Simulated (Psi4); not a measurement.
**BHLYP/def2-TZVPP run of CHFO (SMILES O=CF)**

What is the vertical singlet–triplet gap of CHFO at BHLYP/def2-TZVPP? 

The calculation is run with Psi4 1.11.

1 further run of the same task is left out (set aside as unsound or not needed).

**Measured values to compare with.**

NIST CCCBDB quotes, for the gas: dipole moment 2.02 D.

How close the calculation comes is told below.

### 1 The molecule

The species is CHFO (4 atoms), meant as a singlet with charge 0. SMILES: `O=CF`. Geometry: relaxed at PBE0-D4/def2-TZVP.

Bond lengths: O1–C2 1.174 Å, C2–F3 1.336 Å, C2–H4 1.097 Å. Angles: O1–C2–F3 122.9°, O1–C2–H4 127.8°, F3–C2–H4 109.3°.

### 2 Energy and forces at BHLYP/def2-TZVPP

Input file chfo.xyz:

```xyz
4
CHFO
O     -0.889340     0.201180     0.827740
C     -0.046400     0.067520     0.021620
F      0.585200    -1.091810    -0.181820
H      0.350540     0.823120    -0.667550
```

Input file job.py:

```python
import psi4

psi4.set_memory('2200 MB')
psi4.set_num_threads(1)
psi4.core.set_output_file('output.dat', False)

with open('chfo.xyz') as f:
    atoms = ''.join(f.readlines()[2:])
molecule = psi4.geometry('0 1\n' + atoms + 'symmetry c1\nno_reorient\nno_com')

psi4.set_options({
    'puream': True,
    'e_convergence': 1e-09,
    'd_convergence': 1e-08,
    'scf_type': 'pk',
    'dft_radial_points': 99,
    'dft_spherical_points': 590,
})

result, w = psi4.gradient('bhhlyp/def2-TZVPP', molecule=molecule, return_wfn=True)
print('gradient / Eh bohr^-1')
print(result.np.round(6))
print(f'energy = {w.energy():.10f} Eh')
```

Launch:

```
$ python job.py
```

output.dat:

```text
[...]
  Running in c1 symmetry.
[...]
  Nuclear repulsion =   67.665503781209750
[...]
  Multiplicity = 1
[...]
  Nalpha       = 12
  Nbeta        = 12
[...]
    Number of basis functions: 107
[...]
   @RKS iter   1:  -213.66351718433367   -4.27338e-01   5.14417e-03 DIIS/ADIIS
[...]
   @RKS iter  11:  -213.76556431960677   -4.32010e-12   2.75977e-09 DIIS
[...]
    Orbital Energies [Eh]
    ---------------------
    Doubly Occupied:
       1A    -25.352287     2A    -19.722737     3A    -10.776062
       4A     -1.431859     5A     -1.242606     6A     -0.773860
       7A     -0.671266     8A     -0.607757     9A     -0.604644
      10A     -0.519392    11A     -0.472900    12A     -0.413269
[...]
  @RKS Final Energy:  -213.76556431960677
   => Energetics <=
    Nuclear Repulsion Energy =             67.6655037812097504
    One-Electron Energy =                -428.4409395648688132
    Two-Electron Energy =                 159.8532361042097705
    DFT Exchange-Correlation Energy =     -12.8433646401574606
    Empirical Dispersion Energy =           0.0000000000000000
    VV10 Nonlocal Energy =                  0.0000000000000000
    Total Energy =                       -213.7655643196067672
[...]
 Multipole Moments:
 ------------------------------------------------------------------------------------
     Multipole            Electronic (a.u.)      Nuclear  (a.u.)        Total (a.u.)
 ------------------------------------------------------------------------------------
 L = 1.  Multiply by 2.5417464519 to convert [e a0] to [Debye]
 Dipole X            :          3.8035727           -3.3557379            0.4478349
 Dipole Y            :         13.6473130          -13.2065589            0.4407541
 Dipole Z            :         -9.0267722            8.4049538           -0.6218184
 Magnitude           :                                                    0.8840127
[...]
  -Total Gradient:
     Atom            X                  Y                   Z
    ------   -----------------  -----------------  -----------------
       1       -0.015936124731     0.003160276399     0.015000249453
       2        0.006975905641     0.000500311367    -0.007278047808
       3        0.005690171018    -0.009126008616    -0.002331661490
       4        0.003272101353     0.005457823680    -0.005389753709
[...]
```

Standard output:

```text
gradient / Eh bohr^-1
[[-0.015936  0.00316   0.015   ]
 [ 0.006976  0.0005   -0.007278]
 [ 0.00569  -0.009126 -0.002332]
 [ 0.003272  0.005458 -0.00539 ]]
energy = -213.7655643196 Eh
```

Wall time 14 s (1 thread of Intel Xeon 6975P-C (Granite Rapids), shared host); peak memory 0.77 GiB.

### 3 The triplet, same level

Input file calc.dat:

```
memory 2.2 GB

molecule system {
  0 3
  O     -0.889340     0.201180     0.827740
  C     -0.046400     0.067520     0.021620
  F      0.585200    -1.091810    -0.181820
  H      0.350540     0.823120    -0.667550
  units angstrom
  symmetry c1
}

set globals {
  reference uks
  puream true
  e_convergence 1e-09
  d_convergence 1e-08
  scf_type pk
  dft_radial_points 99
  dft_spherical_points 590
  maxiter 100
}

e, wfn = gradient("bhhlyp/def2-TZVPP", return_wfn=True)
```

Launch:

```
$ psi4 -i calc.dat -o calc.out -n 1
```

calc.out:

```text
[...]
  Running in c1 symmetry.
[...]
  Nuclear repulsion =   67.665503781209736
[...]
  Multiplicity = 3
[...]
  Nalpha       = 13
  Nbeta        = 11
[...]
    Number of basis functions: 107
[...]
   @UKS iter   1:  -213.49547076745759   -2.59291e-01   3.61703e-03 DIIS/ADIIS
[...]
   @UKS iter  15:  -213.57624165061424   -1.64846e-12   3.69407e-09 DIIS
[...]
   @S^2 Observed:                2.009798340E+00
[...]
    Orbital Energies [Eh]
    ---------------------
    Alpha Occupied:
       1A    -25.338193     2A    -19.810779     3A    -10.692967
       4A     -1.422789     5A     -1.323724     6A     -0.776231
       7A     -0.691458     8A     -0.654262     9A     -0.635289
      10A     -0.544983    11A     -0.537163    12A     -0.495975
      13A     -0.204932
    Alpha Virtual:
      14A      0.103733    15A      0.125516    16A      0.158424
      17A      0.224632    18A      0.281108    19A      0.343600
      20A      0.410719    21A      0.456829    22A      0.502540
      23A      0.503597    24A      0.566680    25A      0.605180
[...]
  @UKS Final Energy:  -213.57624165061424
   => Energetics <=
    Nuclear Repulsion Energy =             67.6655037812097362
    One-Electron Energy =                -428.1741219728105534
    Two-Electron Energy =                 159.7905156912000564
    DFT Exchange-Correlation Energy =     -12.8581391502134821
    Empirical Dispersion Energy =           0.0000000000000000
    VV10 Nonlocal Energy =                  0.0000000000000000
    Total Energy =                       -213.5762416506142358
[...]
 Multipole Moments:
 ------------------------------------------------------------------------------------
     Multipole            Electronic (a.u.)      Nuclear  (a.u.)        Total (a.u.)
 ------------------------------------------------------------------------------------
 L = 1.  Multiply by 2.5417464519 to convert [e a0] to [Debye]
 Dipole X            :          0.2358519           -0.2277781            0.0080738
 Dipole Y            :         -1.3517093            1.8022228            0.4505135
 Dipole Z            :          0.2715107           -0.4500990           -0.1785882
 Magnitude           :                                                    0.4846869
[...]
  -Total Gradient:
     Atom            X                  Y                   Z
    ------   -----------------  -----------------  -----------------
       1        0.155278847015    -0.019262758486    -0.150522591473
       2       -0.177409355063     0.002852380790     0.179219461575
       3        0.005638412003     0.016728060167    -0.012056483670
       4        0.016494152618    -0.000324988047    -0.016639713609
[...]
```

It took 20 s on 1 thread of Intel Xeon 6975P-C (Granite Rapids), shared host; peak memory 0.77 GiB.

### 4 Results

At BHLYP/def2-TZVPP:

| quantity | value |
| --- | --- |
| singlet: total energy | -213.76556 Eh |
| singlet: dipole moment | 2.25 D |
| singlet: HOMO energy | -11.25 eV |
| singlet: LUMO energy | 0.36 eV |
| singlet: HOMO–LUMO gap | 11.60 eV |
| singlet: largest force on an atom | 1.137 eV/Å |
| triplet: total energy | -213.57624 Eh |
| triplet: dipole moment | 1.23 D |
| triplet: HOMO energy (highest over α and β) | -5.58 eV |
| triplet: LUMO energy (lowest over α and β) | -4.47 eV |
| triplet: ⟨S²⟩ | 2.010 |
| triplet: largest force on an atom | 12.968 eV/Å |
| vertical energy of the triplet above the singlet | 5.152 eV |

What this shows: At this shape the triplet lies 5.15 eV (497 kJ/mol) above the singlet. The largest force (singlet) is 1.14 eV/Å: the shape isn't a stationary point for this species at this level. At BHLYP/def2-TZVPP: Experiment gives 2.02 D for the dipole moment (NIST CCCBDB), so the computed value is 0.23 D (11 %) too high.
